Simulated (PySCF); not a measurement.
# USVWN5/STO-3G run of N2H (dinitrogen monohydride)

What is the vertical ionisation energy of N2H (dinitrogen monohydride) at USVWN5/STO-3G? Input form: a Python script.

The results are computed with PySCF 2.14.0.

10 further runs of the same task are left out: 10 set aside as unsound or not needed.

### Step 1. The structure to begin with

N2H: 3 atoms, total charge 0, spin state doublet. As SMILES, `[N]=N`. The coordinates come from a GFN2-xTB relaxation.

Bond lengths: N1–N2 1.164 Å, N2–H3 1.037 Å. Angles: N1–N2–H3 124.8°.

### Step 2. The energy at USVWN5/STO-3G

run.py

```python
from pyscf import gto, dft

mol = gto.M(
    atom='''
N      1.351551    -1.210256     0.614577
N     -0.459506    -0.350317    -0.288637
H     -0.892026     1.560574    -0.325940
''',
    max_memory=1860,
    unit='bohr',
    verbose=3,
    basis='sto-3g',
    spin=1,
)

myscf = dft.UKS(mol)
myscf.xc = 'svwn'
myscf.grids.level = 5
myscf.conv_tol = 1e-10
myscf.kernel()
if not myscf.converged:
    myscf = myscf.newton().run(myscf.mo_coeff, myscf.mo_occ)

energy = myscf.e_tot
print('E(%s) = %.9f' % ('SVWN5', energy))
```

Started as:

```bash
$ OMP_NUM_THREADS=1 python run.py
```

Standard output:

```text
converged SCF energy = -107.644860530969  <S^2> = 0.75086107  2S+1 = 2.0008609
E(SVWN5) = -107.644860531
```

It took 1.5 s on 1 thread of Arm Neoverse V1, shared host; peak memory 0.13 GiB.

### Step 3. The singlet cation at the same level

input.py

```python
from pyscf import gto, dft

molecule = gto.M(
    atom='''
N    0.715210  -0.640440   0.325220
N   -0.243160  -0.185380  -0.152740
H   -0.472040   0.825820  -0.172480
''',
    verbose=4,
    max_memory=1860,
    charge=1,
    spin=0,
    basis='sto-3g',
)

mf = dft.RKS(molecule, xc='svwn')
mf.grids.level = 5
mf.conv_tol = 1e-10
mf.kernel()
if not mf.converged:
    mf = mf.newton().run(mf.mo_coeff, mf.mo_occ)

energy = mf.e_tot
print('E = %.10f Eh' % energy)
```

Started as:

```bash
$ OMP_NUM_THREADS=1 python input.py
```

Standard output:

```text
PySCF version 2.14.0

[INPUT] num. atoms = 3
[INPUT] num. electrons = 14
[INPUT] charge = 1
[INPUT] spin (= nelec alpha-beta = 2S) = 0
[INPUT] symmetry False subgroup None
[INPUT] Mole.unit = angstrom
[INPUT] Symbol           X                Y                Z      unit          X                Y                Z       unit  Magmom
[INPUT]  1 N      0.715210000000  -0.640440000000   0.325220000000 AA    1.351551021550  -1.210256199216   0.614576730231 Bohr   0.0
[INPUT]  2 N     -0.243160000000  -0.185380000000  -0.152740000000 AA   -0.459505804449  -0.350317428972  -0.288636768266 Bohr   0.0
[INPUT]  3 H     -0.472040000000   0.825820000000  -0.172480000000 AA   -0.892026319840   1.560573628188  -0.325939961965 Bohr   0.0

nuclear repulsion = 27.7543700857254
number of shells = 7
number of NR pGTOs = 33
number of NR cGTOs = 11
basis = sto-3g
ecp = {}

******** <class 'pyscf.dft.rks.RKS'> ********
method = RKS
initial guess = minao
damping factor = 0
level_shift factor = 0
DIIS = <class 'pyscf.scf.diis.CDIIS'>
diis_start_cycle = 1
diis_space = 8
diis_damp = 0
SCF conv_tol = 1e-10
SCF conv_tol_grad = None
SCF max_cycles = 50
direct_scf = True
direct_scf_tol = 1e-13
XC library pyscf.dft.libxc version 7.0.0
    S. Lehtola, C. Steigemann, M. J.T. Oliveira, and M. A.L. Marques.,  SoftwareX 7, 1–5 (2018)
XC functionals = svwn
    P. A. M. Dirac.,  Math. Proc. Cambridge Philos. Soc. 26, 376 (1930)
    F. Bloch.,  Z. Phys. 57, 545 (1929)
    S. H. Vosko, L. Wilk, and M. Nusair.,  Can. J. Phys. 58, 1200 (1980)
radial grids:
    Treutler-Ahlrichs [JCP 102, 346 (1995); DOI:10.1063/1.469408] (M4) radial grids

becke partition: Becke, JCP 88, 2547 (1988); DOI:10.1063/1.454033
pruning grids: <function nwchem_prune>
grids dens level: 5
symmetrized grids: False
atomic radii adjust function: <function treutler_atomic_radii_adjust>
small_rho_cutoff = 0
Set gradient conv threshold to 1e-05
Initial guess from minao.
tot grids = 107768
init E= -107.964669493537
  HOMO = -0.332217202266654  LUMO = -0.0794762331378539  gap/eV = 6.87743
cycle= 1 E= -107.349553678657  delta_E= 0.615  |g|= 0.14  |ddm|= 2.51
  HOMO = -0.734447868879209  LUMO = -0.526806258018861  gap/eV = 5.65022
cycle= 2 E= -107.357992054477  delta_E= -0.00844  |g|= 0.0452  |ddm|= 0.502
  HOMO = -0.733026082948166  LUMO = -0.518903657450773  gap/eV = 5.82657
cycle= 3 E= -107.358435946962  delta_E= -0.000444  |g|= 0.0429  |ddm|= 0.121
  HOMO = -0.731118832308905  LUMO = -0.518232774679649  gap/eV = 5.79292
cycle= 4 E= -107.358806233221  delta_E= -0.00037  |g|= 0.0167  |ddm|= 0.0482
  HOMO = -0.731906601643824  LUMO = -0.518525441773729  gap/eV = 5.80640
cycle= 5 E= -107.358878215927  delta_E= -7.2e-05  |g|= 0.00114  |ddm|= 0.0165
  HOMO = -0.732031628078572  LUMO = -0.518561318923274  gap/eV = 5.80882
cycle= 6 E= -107.358878981911  delta_E= -7.66e-07  |g|= 5.88e-05  |ddm|= 0.00315
  HOMO = -0.732018210426548  LUMO = -0.518560147574561  gap/eV = 5.80849
cycle= 7 E= -107.358878984446  delta_E= -2.54e-09  |g|= 8.09e-06  |ddm|= 0.000182
  HOMO = -0.732017864495102  LUMO = -0.518559928033311  gap/eV = 5.80849
cycle= 8 E= -107.358878984464  delta_E= -1.76e-11  |g|= 3.79e-07  |ddm|= 8.25e-06
  HOMO = -0.732017990006975  LUMO = -0.518560059904716  gap/eV = 5.80849
Extra cycle  E= -107.358878984464  delta_E= 1.42e-13  |g|= 9.19e-07  |ddm|= 1.36e-06
converged SCF energy = -107.358878984464
E = -107.3588789845 Eh
```

Wall time 1.2 s (1 thread of Arm Neoverse V1, shared host); peak memory 0.12 GiB.

### Step 4. What came out

Level: USVWN5/STO-3G.

```
                                          quantity          value
                         doublet N2H: total energy  -107.64486 Eh
                        doublet N2H: dipole moment         1.98 D
   doublet N2H: HOMO energy (highest over α and β)       -1.43 eV
    doublet N2H: LUMO energy (lowest over α and β)        0.08 eV
                                 doublet N2H: ⟨S²⟩          0.751
                      singlet cation: total energy  -107.35888 Eh
                       singlet cation: HOMO energy      -19.92 eV
                       singlet cation: LUMO energy      -14.11 eV
                     singlet cation: HOMO–LUMO gap        5.81 eV
vertical ionisation energy (to the singlet cation)       7.782 eV
```

What this shows: The vertical ionisation energy comes to 7.78 eV (179 kcal/mol). Only the singlet of the ionised species was computed; a triplet could lie lower. In a minimal basis such a difference can be off by several eV, whatever the method. Mulliken charges (singlet cation) run from +0.11 on N2 to +0.48 on H3; they depend strongly on the basis.
